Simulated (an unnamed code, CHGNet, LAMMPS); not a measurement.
## fcc Ir, equilibrium lattice constant a

Reference value: 3.831 Å (measured, static lattice: zero-point anharmonic expansion removed; as tabulated in Mejia-Rodriguez and Trickey (2018), arXiv:1807.09216).

```
level (code)                    value (Å)  error (%)
------------------------------  ---------  ---------
Lennard-Jones uff-vdw (LAMMPS)      3.902      +1.85
CHGNet-r²SCAN (CHGNet)              3.853      +0.57
LDA (unnamed code)                        3.811      -0.52
PBE (unnamed code)                        3.871      +1.04
PBEsol+SOC (unnamed code)                 3.832      +0.03
PBE-D3(BJ) (unnamed code)                 3.841      +0.26
rVV10 (unnamed code)                      3.909      +2.04
r²SCAN (unnamed code)                     3.844      +0.34
r²SCAN-D4 (unnamed code)                  3.836      +0.13
r²SCAN+rVV10 (unnamed code)               3.834      +0.08
HSE06 (unnamed code)                      3.825      -0.16
PBE0 (unnamed code)                       3.826      -0.13
```

Leaving aside Lennard-Jones uff-vdw, which can be fitted to such values or carry a doubt: Nearest, and too close to rank with a margin of 0.10 % (twice that across the reference) picked here for doubts on the reference and the settings: PBEsol+SOC (+0.03 %), r²SCAN+rVV10 (+0.08 %), r²SCAN-D4 (+0.13 %), PBE0 (-0.13 %), HSE06 (-0.16 %). rVV10 (+2.04 %) misses by most. Within 0.3 %: PBEsol+SOC, PBE-D3(BJ), r²SCAN-D4, r²SCAN+rVV10, HSE06, PBE0. The lowest first-principles rung that does so: DFT without exact exchange (PBEsol+SOC, PBE-D3(BJ), r²SCAN-D4, r²SCAN+rVV10).

Density-functional levels without +SOC have no spin–orbit coupling. Lennard-Jones uff-vdw: this is a force field's van der Waals term alone, without bonds or charges. Cutoffs and k meshes differ between the levels. The unnamed code's density-functional and Hartree–Fock values are scalar-relativistic unless marked +SOC, with PAW data made under PBE.

Machine-learned potentials (CHGNet-r²SCAN) are trained on DFT data, which may include these solids.

Differences are worked out from the printed values.

The unnamed code is a quantum-chemistry and plane-wave program.
